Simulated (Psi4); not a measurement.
**SF2 (sulfur difluoride): revPBE/def2-TZVP**

Aim: the vertical singlet–triplet gap of SF2 (sulfur difluoride) at revPBE/def2-TZVP, from 2 runs. 

The calculation is run with Psi4 1.11.

1 further run of the same task is left out (set aside as unsound or not needed).

**The experiment to reproduce.**

NIST CCCBDB quotes, for the gas: dipole moment 1.05 D.

The runs below are set against these values where they give the same quantity.

### 1 The system as given

The species is SF2 (3 atoms), meant as a singlet with charge 0. As SMILES, `FSF`. The coordinates come from a PBE0-D4/def2-TZVP relaxation.

Bond lengths: F1–S2 1.590 Å, S2–F3 1.590 Å. Angles: F1–S2–F3 98.6°.

### 2 Energy and gradient at revPBE/def2-TZVP

job.py reads:

```python
import psi4

psi4.set_memory('2200 MB')
psi4.set_num_threads(1)
psi4.set_output_file('psi4.out', False)

molecule = psi4.geometry("""
0 1
F      0.440140     1.116450     0.365400
S     -0.601990     0.126530    -0.315250
F      0.161840    -1.242970    -0.050150
units angstrom
symmetry c1
""")

psi4.set_options({
    'puream': True,
    'e_convergence': 1e-09,
    'd_convergence': 1e-08,
    'scf_type': 'pk',
    'dft_radial_points': 99,
    'dft_spherical_points': 590,
})

E, wfn = psi4.gradient("revpbe/def2-TZVP", molecule=molecule, return_wfn=True)
psi4.oeprop(wfn, "WIBERG_LOWDIN_INDICES", "DIPOLE", "MAYER_INDICES", title="REVPBE")
print('gradient / Eh bohr^-1')
print(E.np.round(6))
print(f'energy = {wfn.energy():.10f} Eh')
```

Command:

```console
$ python job.py
```

psi4.out:

```text
[...]
  Running in c1 symmetry.
[...]
  Nuclear repulsion =  113.601141047721853
[...]
  Multiplicity = 1
[...]
  Nalpha       = 17
  Nbeta        = 17
[...]
    Number of basis functions: 99
[...]
   @RKS iter   1:  -597.74076253396527   -7.33350e-02   4.91153e-03 ADIIS/DIIS
[...]
   @RKS iter  11:  -597.79371766160193   -6.82121e-13   9.41988e-10 DIIS
[...]
    Orbital Energies [Eh]
    ---------------------
    Doubly Occupied:
       1A    -88.184207     2A    -24.314801     3A    -24.314797
       4A     -7.786758     5A     -5.808229     6A     -5.803276
       7A     -5.785975     8A     -1.170917     9A     -1.131022
      10A     -0.670944    11A     -0.516035    12A     -0.467710
      13A     -0.445792    14A     -0.398018    15A     -0.390053
      16A     -0.382231    17A     -0.205604
[...]
  @RKS Final Energy:  -597.79371766160193
   => Energetics <=
    Nuclear Repulsion Energy =            113.6011410477218533
    One-Electron Energy =               -1054.0265048051287522
    Two-Electron Energy =                 389.1043192168147584
    DFT Exchange-Correlation Energy =     -46.4726731210098265
    Empirical Dispersion Energy =           0.0000000000000000
    VV10 Nonlocal Energy =                  0.0000000000000000
    Total Energy =                       -597.7937176616019315
[...]
  -Total Gradient:
     Atom            X                  Y                   Z
    ------   -----------------  -----------------  -----------------
       1       -0.016232921570    -0.015412907986     0.000000000000
       2        0.025890751961    -0.004846941003     0.000000000000
       3       -0.009563183183     0.020242147625    -0.000000000000
[...]
 Multipole Moments:
 ------------------------------------------------------------------------------------
     Multipole            Electronic (a.u.)      Nuclear  (a.u.)        Total (a.u.)
 ------------------------------------------------------------------------------------
 L = 1.  Multiply by 2.5417464519 to convert [e a0] to [Debye]
 Dipole X            :          0.5544641           -0.8932284           -0.3387643
 Dipole Y            :         -0.1037576            0.1671378            0.0633802
 Dipole Z            :         -0.0000000            0.0000000           -0.0000000
 Magnitude           :                                                    0.3446423
[...]
```

On the terminal:

```text
gradient / Eh bohr^-1
[[-0.016233 -0.015413  0.      ]
 [ 0.025891 -0.004847  0.      ]
 [-0.009563  0.020242 -0.      ]]
energy = -597.7937176616 Eh
```

Wall time 32 s (1 thread of Intel Xeon at 2.50GHz (Skylake/Cascade Lake), shared host); peak memory 0.78 GiB.

### 3 The triplet at the same level

job.in reads:

```
memory 2200 MB

molecule {
  0 3
  F
  S 1 1.590365
  F 2 1.59036 1 98.62365
  units angstrom
  symmetry c1
}

set basis def2-TZVP
set reference uks
set puream true
set e_convergence 1e-09
set d_convergence 1e-08
set scf_type pk
set dft_radial_points 99
set dft_spherical_points 590
set maxiter 100

energy_value, wavefunction = gradient('revpbe', return_wfn=True)
oeprop(wavefunction, 'MAYER_INDICES', 'LOWDIN_CHARGES', 'WIBERG_LOWDIN_INDICES')
```

Command:

```console
$ psi4 -n 1 job.in job.out
```

job.out:

```text
[...]
  Running in c1 symmetry.
[...]
  Nuclear repulsion =  113.601138216877061
[...]
  Multiplicity = 3
[...]
  Nalpha       = 18
  Nbeta        = 16
[...]
    Number of basis functions: 99
[...]
   @UKS iter   1:  -597.64778405811307    1.96434e-02   4.99605e-03 ADIIS/DIIS
[...]
   @UKS iter  12:  -597.70397202414188   -5.68434e-13   2.01230e-09 DIIS
[...]
   @S^2 Observed:                2.003119298E+00
[...]
    Orbital Energies [Eh]
    ---------------------
    Alpha Occupied:
       1A    -88.207675     2A    -24.316116     3A    -24.316111
       4A     -7.804956     5A     -5.820034     6A     -5.819481
       7A     -5.818197     8A     -1.179884     9A     -1.137992
      10A     -0.696104    11A     -0.523984    12A     -0.477548
      13A     -0.472379    14A     -0.415196    15A     -0.393221
      16A     -0.391429    17A     -0.255781    18A     -0.117829
    Alpha Virtual:
      19A     -0.082473    20A      0.201892    21A      0.210923
      22A      0.225084    23A      0.267264    24A      0.271940
      25A      0.278827    26A      0.318781    27A      0.352308
[...]
  @UKS Final Energy:  -597.70397202414188
   => Energetics <=
    Nuclear Repulsion Energy =            113.6011382168770609
    One-Electron Energy =               -1053.6914130043301157
    Two-Electron Energy =                 388.8689982132099203
    DFT Exchange-Correlation Energy =     -46.4826954498987206
    Empirical Dispersion Energy =           0.0000000000000000
    VV10 Nonlocal Energy =                  0.0000000000000000
    Total Energy =                       -597.7039720241418763
[...]
 Multipole Moments:
 ------------------------------------------------------------------------------------
     Multipole            Electronic (a.u.)      Nuclear  (a.u.)        Total (a.u.)
 ------------------------------------------------------------------------------------
 L = 1.  Multiply by 2.5417464519 to convert [e a0] to [Debye]
 Dipole X            :          0.5737655           -0.6890614           -0.1152960
 Dipole Y            :          0.4933003           -0.5924411           -0.0991408
 Dipole Z            :         -0.0000000            0.0000000           -0.0000000
 Magnitude           :                                                    0.1520594
[...]
  -Total Gradient:
     Atom            X                  Y                   Z
    ------   -----------------  -----------------  -----------------
       1       -0.039282661882    -0.055779612509     0.000000000000
       2        0.100396600168     0.086319002639    -0.000000000000
       3       -0.061038971239    -0.030474923891    -0.000000000000
[...]
```

Run time: 36 s. Hardware: 1 thread of Intel Xeon at 2.50GHz (Skylake/Cascade Lake), shared host; peak memory 0.78 GiB.

### 4 Results

Level: revPBE/def2-TZVP.

| quantity | value |
| --- | --- |
| singlet: total energy | -597.79372 Eh |
| singlet: dipole moment | 0.88 D |
| singlet: HOMO energy | -5.59 eV |
| singlet: LUMO energy | -2.65 eV |
| singlet: HOMO–LUMO gap | 2.95 eV |
| singlet: largest force on an atom | 1.354 eV/Å |
| triplet: total energy | -597.70397 Eh |
| triplet: dipole moment | 0.39 D |
| triplet: HOMO energy (highest over α and β) | -3.21 eV |
| triplet: ⟨S²⟩ | 2.003 |
| triplet: largest force on an atom | 6.808 eV/Å |
| vertical energy of the triplet above the singlet | 2.442 eV |

**Reading.** At this shape the triplet lies 2.44 eV (56 kcal/mol) above the singlet. The largest force (singlet) is 1.35 eV/Å: the shape isn't a stationary point for this species at this level. At revPBE/def2-TZVP: Experiment gives 1.05 D for the dipole moment (NIST CCCBDB), so the computed value is 0.17 D (17 %) too low.
